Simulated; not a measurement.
**C3H7NO: geometry at several levels**

Aim: geometry at several levels, for C3H7NO, with the cost of each level.

Computed with an electronic-structure code (the levels named in each step, unless a step's input says otherwise).

## 1. The system as given

Bond lengths: C1–N2 1.448 Å, N2–C3 1.444 Å, N2–C4 1.375 Å, C4–O5 1.223 Å, C1–H6 1.112 Å, C1–H7 1.112 Å, C1–H8 1.106 Å, C3–H9 1.113 Å, C3–H10 1.113 Å, C3–H11 1.108 Å, C4–H12 1.129 Å. Angles (14 of 18 angles, heavy atoms first): C1–N2–C3 118.4°, C1–N2–C4 119.8°, C3–N2–C4 121.9°, N2–C4–O5 125.6°, N2–C1–H6 111.2°, N2–C1–H7 111.2°, N2–C1–H8 107.7°, N2–C3–H9 111.6°, N2–C3–H10 111.6°, N2–C3–H11 109.5°, N2–C4–H12 111.0°, O5–C4–H12 123.4°, H6–C1–H7 108.1°, H6–C1–H8 109.4°.

Coordinates:

```xyz
12

C    -0.6807   -1.2692   -0.4970
N     0.2995   -0.3123   -0.0263
C     1.6666   -0.7511    0.1297
C    -0.0864    0.9761    0.2592
O    -1.2205    1.4199    0.1520
H    -0.4114   -1.6575   -1.5039
H    -0.7615   -2.1353    0.1962
H    -1.6565   -0.7508   -0.5521
H     1.7476   -1.5842    0.8637
H     2.0945   -1.1078   -0.8341
H     2.2873    0.0921    0.4931
H     0.7901    1.5923    0.6143
```

## 2. Relaxation, HF/STO-3G

The input, input.yaml:

```yaml
crystal:
  periodic: [false, false, false]
  atoms:
    - { symbol: C, position_ang: [-0.68066859, -1.26918799, -0.4969687] }
    - { symbol: "N", position_ang: [0.29948516, -0.31226874, -0.02634285] }
    - { symbol: C, position_ang: [1.66664754, -0.75109375, 0.1297268] }
    - { symbol: C, position_ang: [-0.08640535, 0.97611996, 0.25919118] }
    - { symbol: O, position_ang: [-1.22049577, 1.4198876, 0.15197369] }
    - { symbol: H, position_ang: [-0.41139127, -1.65754179, -1.50385146] }
    - { symbol: H, position_ang: [-0.76151726, -2.1353251, 0.19619584] }
    - { symbol: H, position_ang: [-1.65651387, -0.75083547, -0.55210605] }
    - { symbol: H, position_ang: [1.74759371, -1.58423065, 0.86371526] }
    - { symbol: H, position_ang: [2.09453839, -1.10779463, -0.83413219] }
    - { symbol: H, position_ang: [2.28727676, 0.09205414, 0.49312915] }
    - { symbol: H, position_ang: [0.79006056, 1.59232642, 0.61430933] }
basis:
  gaussian: { orbitals: STO-3G }
hamiltonian:
  xc: hf
relax:
  f_tol: 0.002
  max_steps: 150
```

On the command line:

```
dft run input.yaml --threads 4 --pin off --max-ram 10240MiB --backend cpu --events-out ev --progress --plain --runs-dir out
```

After this run come: Relaxation, HF/6-31G*; Relaxation, LDA/def2-SVP; Relaxation, PBE-D4/def2-SVP.

**Question.** What will these runs give? Wanted: C1–N2 at PBE-D4/def2-SVP; N2–C3 at PBE-D4/def2-SVP; N2–C4 at PBE-D4/def2-SVP.

**Answer**, as computed:

| quantity | value |
| --- | --- |
| C1–N2 at PBE-D4/def2-SVP | 1.449 Å |
| N2–C3 at PBE-D4/def2-SVP | 1.444 Å |
| N2–C4 at PBE-D4/def2-SVP | 1.375 Å |

In words: The C–N distance spreads over 0.047 Å, from LDA/def2-SVP (shortest) to HF/STO-3G. Measured dipole moment of C3H7NO: 3.82 D (NIST CCCBDB Release 22 (SRD 101), experimental dipoles). This calculation gives 3.66 D (-4.2 %). That is PBE-D4/def2-SVP.

**Sources of the measured values.**

From NIST CCCBDB Release 22 (SRD 101), experimental dipoles, for the gas of C3H7NO: dipole moment 3.82 D.

Run times: 4 timed runs behind this (inputs of 12 atoms) needed 8.9 to 20 s of wall time each, on 4 threads of Intel Xeon at 2.5 GHz (Skylake/Cascade Lake). For example: LDA/def2-SVP relaxation, 8.9 s; PBE-D4/def2-SVP relaxation, 9.4 s. The times give a sense of scale, and aren't a controlled comparison. The hosts were shared, and the program was a development build.
